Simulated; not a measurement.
# CH4Si (triplet): correlated methods under varied settings at distance C1–H5 along a hydrogen transfer = 1.013 Å

What do other methods and options give for CH4Si (triplet) at this geometry, and how long do they take?

Program: an electronic-structure code, Gaussian basis. Level of theory: the settings change from run to run. These are calculated values, not measurements.

2 further runs of the same task are left out: 2 that didn't finish.

### 1 The system

The geometry derives from fragments relaxed apart (PBE0/def2-TZVP) and kept rigid, so it is no stationary point. A hydrogen atom is moved between rigid fragments.

6 atoms, charge 0, spin multiplicity 3.

Atoms are counted from 1 here; the program's logs count them from 0.

Bond lengths: C1–H2 1.090 Å, C1–H3 1.090 Å, C1–H4 1.090 Å, C1–H5 1.013 Å. Angles: H2–C1–H3 109.5°, H2–C1–H4 109.5°, H2–C1–H5 109.5°, H3–C1–H4 109.5°, H3–C1–H5 109.5°, H4–C1–H5 109.5°.

### 2 NEVPT4(SD)(4,6)/6-31G

File in.yaml:

```yaml
crystal:
  periodic: [false, false, false]
  atoms:
    - {symbol: C, position_ang: [-2.072460, 0.000000, 0.000000]}
    - {symbol: H, position_ang: [-2.435665, 1.027301, 0.000000]}
    - {symbol: H, position_ang: [-2.435666, -0.513650, 0.889668]}
    - {symbol: H, position_ang: [-2.435665, -0.513650, -0.889669]}
    - {symbol: H, position_ang: [-1.059460, 0.000000, 0.000000]}
    - {symbol: Si, position_ang: [1.186540, 0.000000, 0.000000]}
basis:
  gaussian: {orbitals: 6-31G}
magnetization: {spin_polarized: false, initial_magnetization: 2}
correlation: {method: fic_nevpt4_sd, electrons: valence, active_space: {window: {electrons: 4, orbitals: 6}}}
```

Launch:

```sh
$ dft run in.yaml --threads 1 --pin off --events-out ev --progress --plain --max-ram 2393MiB
```

The program printed:

```text
Functional definition: HF
  name "HF"
  cite "Fock, Z. Phys. 61, 126 (1930) doi:10.1007/BF01340294"
  parent pbe
  exchange = exact_x
  correlation = 0
395 factors; integrals over basis functions are off by at most 2.1e-4 eV
mean field evaluation 1: about -8951.5997 eV, gradient 1.6e1 eV
mean field evaluation 2: about -8951.5953 eV, gradient 1.6e1 eV
mean field evaluation 4: about -8952.5177 eV, gradient 1.4e0 eV
mean field evaluation 8: about -8952.5253 eV, gradient 1.9e-4 eV
mean field evaluation 16: about -8952.5129 eV, gradient 1.5e0 eV
mean field evaluation 32: about -8952.2234 eV, gradient 6.4e-1 eV
mean field -8952.52526012 eV, -328.9992350697 hartree, gradient 1.3e-6 eV, S^2 2.000000; 6 other end points of the search recorded, 0 dependent functions left out
reference -8952.52526012 eV, -328.9992350697 hartree; 13, 11 occupied and 17, 19 virtual orbitals, 395 factors
state -8953.05454744 eV, -329.0186860199 hartree
state -8953.05454744 eV, -329.0186860199 hartree; corrected -8956.37687257 eV, -329.1407792167 hartree
state -8953.02163274 eV, -329.0174764270 hartree
state -8953.02163274 eV, -329.0174764270 hartree; corrected -8956.40505853 eV, -329.1418150316 hartree
state -8953.02163274 eV, -329.0174764270 hartree; corrected -8956.40505853 eV, -329.1418150316 hartree
the orbitals are reached from a further start. From the first start the search ends at -8953.05454565 eV, -329.0186859545 hartree
WARN: the results are in doubt because another end's mean lies 0.033 eV lower, and its corrected mean 0.028 eV higher
Total energy: -8956.40505853 eV, -329.1418150316 hartree
In doubt: another end's mean lies 0.033 eV lower, and its corrected mean 0.028 eV higher
```

Run time: 2.9 s. Hardware: 1 thread of Arm Neoverse V2, shared host.

From the report: 225 determinants; active occupations 1.96, 1.00, 1.00, 0.03, 0.01, 0.00. The program marks this result as in doubt; its last lines say why.

### 3 BCCD on ROHF/cc-pVDZ

in.yaml, as its differences from that of step 2:

```diff
@@ -10,4 +10,5 @@
 basis:
-  gaussian: {orbitals: 6-31G}
+  gaussian: {orbitals: cc-pVDZ}
 magnetization: {spin_polarized: false, initial_magnetization: 2}
-correlation: {method: fic_nevpt4_sd, electrons: valence, active_space: {window: {electrons: 4, orbitals: 6}}}
+correlation: {method: bccd, electrons: valence}
+output: {forces: true}
```

Launched as before.

The program printed (excerpt; [...] marks lines left out):

```text
Functional definition: HF
  name "HF"
  cite "Fock, Z. Phys. 61, 126 (1930) doi:10.1007/BF01340294"
  parent pbe
[...]
486 factors; integrals over basis functions are off by at most 1.2e-3 eV
[...]
mean field -8953.48987353 eV, -329.0346839587 hartree, gradient 2.2e-6 eV, S^2 2.000000; 9 other end points of the search recorded, 0 dependent functions left out
[...]
determinant -8953.48987353 eV, -329.0346839587 hartree, with singles and doubles -8960.40801549 eV, -329.2889209864 hartree
determinant -8953.11053634 eV, -329.0207435741 hartree, with singles and doubles -8960.06777915 eV, -329.2764175316 hartree
determinant -8953.48987353 eV, -329.0346839587 hartree, with singles and doubles -8960.40786104 eV, -329.2889153106 hartree
determinant -8953.11053634 eV, -329.0207435741 hartree, with singles and doubles -8960.06755146 eV, -329.2764091644 hartree
[...]
reference -8953.48987353 eV, -329.0346839587 hartree; 7, 5 occupied and 39, 41 virtual orbitals, 486 factors
second order -5.72694960 eV of doubles, -0.06279049 eV of singles
cycle   1  -6.91754722 eV  change    4.4e-4 eV  update   2.2e-3
[...]
cycle  12  -6.91578329 eV  change    4.1e-8 eV  update   1.3e-7
[...]
Total energy: -8960.40565681 eV, -329.2888343068 hartree
Atom 0 at    -2.072460     0.000000     0.000000 Å, force    -3.732649     0.000013    -0.000000 eV/Å
Atom 1 at    -2.435665     1.027301     0.000000 Å, force    -0.134308     0.421007    -0.000000 eV/Å
Atom 2 at    -2.435666    -0.513650     0.889668 Å, force    -0.134311    -0.210509     0.364610 eV/Å
Atom 3 at    -2.435665    -0.513650    -0.889669 Å, force    -0.134311    -0.210509    -0.364610 eV/Å
Atom 4 at    -1.059460     0.000000     0.000000 Å, force     3.842933    -0.000002     0.000000 eV/Å
Atom 5 at     1.186540     0.000000     0.000000 Å, force     0.292647    -0.000000    -0.000000 eV/Å
Dipole moment:    -0.135686    -0.000000     0.000000 e Å
```

It took 7 s on 1 thread of Arm Neoverse V2, shared host.

From the report: correlation -6.9158 eV; largest double amplitude 0.07.

### 4 CCSD(T) on ROHF/cc-pVDZ

in.yaml, as its differences from that of step 3:

```diff
@@ -10,5 +10,5 @@
 basis:
-  gaussian: {orbitals: cc-pVDZ}
+  gaussian: {orbitals: cc-pVDZ, point_charges: [{charge: -1.00, position_ang: [5.236, 0.704, -0.543]}]}
 magnetization: {spin_polarized: false, initial_magnetization: 2}
-correlation: {method: bccd, electrons: valence}
-output: {forces: true}
+correlation: {method: ccsd_t, electrons: valence}
+accuracy: high
```

Launched as before.

The program printed (excerpt; [...] marks lines left out):

```text
Functional definition: HF
  name "HF"
  cite "Fock, Z. Phys. 61, 126 (1930) doi:10.1007/BF01340294"
  parent pbe
[...]
1156 factors; integrals over basis functions are off by at most 3.2e-9 eV
[...]
mean field -8953.70703613 eV, -329.0426645372 hartree, gradient 8.2e-8 eV, S^2 2.000000; 10 other end points of the search recorded, 0 dependent functions left out
[...]
determinant -8953.70703613 eV, -329.0426645372 hartree, with singles and doubles -8960.60596132 eV, -329.2961953615 hartree
determinant -8953.06304766 eV, -329.0189983973 hartree, with singles and doubles -8960.02980287 eV, -329.2750219293 hartree
determinant -8953.05574896 eV, -329.0187301750 hartree, with singles and doubles -8960.02307941 eV, -329.2747748467 hartree
6 core orbitals not correlated: weight in the atoms' cores, before any rotation towards them, 1.000 or more for the frozen orbitals, at most 0.000 for the correlated occupied ones
reference -8953.70703613 eV, -329.0426645372 hartree; 7, 5 occupied and 39, 41 virtual orbitals, 1156 factors
second order -5.71532152 eV of doubles, -0.06064683 eV of singles
cycle   1  -6.89880790 eV  change    1.2e-4 eV  update   2.7e-4
[...]
cycle  24  -6.89876136 eV  change  -6.3e-11 eV  update  9.9e-10
perturbative correction -0.14198382 eV, -0.0052178090 hartree
Total energy: -8960.74778130 eV, -329.3014071498 hartree
```

Wall time 7.5 s (1 thread of Arm Neoverse V2, shared host).

From the report: correlation -7.0407 eV; T1 0.014; largest double amplitude 0.08.

### 5 CISD/aug-cc-pVDZ

in.yaml, as its differences from that of step 4:

```diff
@@ -10,5 +10,4 @@
 basis:
-  gaussian: {orbitals: cc-pVDZ, point_charges: [{charge: -1.00, position_ang: [5.236, 0.704, -0.543]}]}
+  gaussian: {orbitals: aug-cc-pVDZ}
 magnetization: {spin_polarized: false, initial_magnetization: 2}
-correlation: {method: ccsd_t, electrons: valence}
-accuracy: high
+correlation: {active_space: {ras: {orbitals: [5, 2, 73], electrons: 12, max_holes: 2, max_particles: 2}, fixed_orbitals: true}}
```

Same command.

The program printed:

```text
Functional definition: HF
  name "HF"
  cite "Fock, Z. Phys. 61, 126 (1930) doi:10.1007/BF01340294"
  parent pbe
  exchange = exact_x
  correlation = 0
852 factors; integrals over basis functions are off by at most 1.1e-3 eV
mean field evaluation 1: about -8950.2654 eV, gradient 2.7e1 eV
mean field evaluation 2: about -8950.2702 eV, gradient 2.7e1 eV
mean field evaluation 4: about -8953.1371 eV, gradient 2.1e0 eV
mean field evaluation 8: about -8953.1659 eV, gradient 9.8e-4 eV
mean field evaluation 16: about -8953.1659 eV, gradient 2.8e-3 eV
mean field evaluation 32: about -8953.5351 eV, gradient 5.0e-2 eV
mean field evaluation 64: about -8953.5334 eV, gradient 1.7e-1 eV
mean field evaluation 96: about -8953.1973 eV, gradient 3.1e-1 eV
mean field -8953.53539266 eV, -329.0363567560 hartree, gradient 2.3e-6 eV, S^2 2.000000; 8 other end points of the search recorded, 0 dependent functions left out
reference -8953.53539266 eV, -329.0363567560 hartree; 13, 11 occupied and 73, 75 virtual orbitals, 852 factors
state -8960.10293065 eV, -329.2777093256 hartree
Total energy: -8960.10293065 eV, -329.2777093256 hartree
```

Run time: 21 s. Hardware: 1 thread of Arm Neoverse V2, shared host; peak memory 0.43 GiB.

From the report: 582,810 determinants.

### 6 The runs in one table

Where basis and cores are those of an earlier UCCSDT(Q)/cc-pVDZ run (-8960.5801 eV), and the state is the same kind, the miss against it is given. † marks a result that the program doubts.

```
                                          level         correlated  functions  energy (eV)  from UCCSDT(Q) (meV)   time
                        NEVPT4(SD)(4,6)/6-31G †            valence         30   -8956.4051                        2.9 s
                           BCCD on ROHF/cc-pVDZ            valence         52   -8960.4057                 174.4    7 s
CCSD(T) on ROHF/cc-pVDZ (beside a point charge)            valence         52   -8960.7478                        7.5 s
                               CISD/aug-cc-pVDZ  outside noble gas         86   -8960.1029                         21 s
```

### 7 Summary of results

| quantity | value |
| --- | --- |
| runs | 4 |
| quickest | NEVPT4(SD)(4,6)/6-31G †, 2.9 s |
| slowest | CISD/aug-cc-pVDZ, 21 s |

In words: Total energies in different bases, with other cores or another treatment of relativity can't be set against each other. CISD/aug-cc-pVDZ took 7 times as long as NEVPT4(SD)(4,6)/6-31G †; the jobs differ in more than the method.
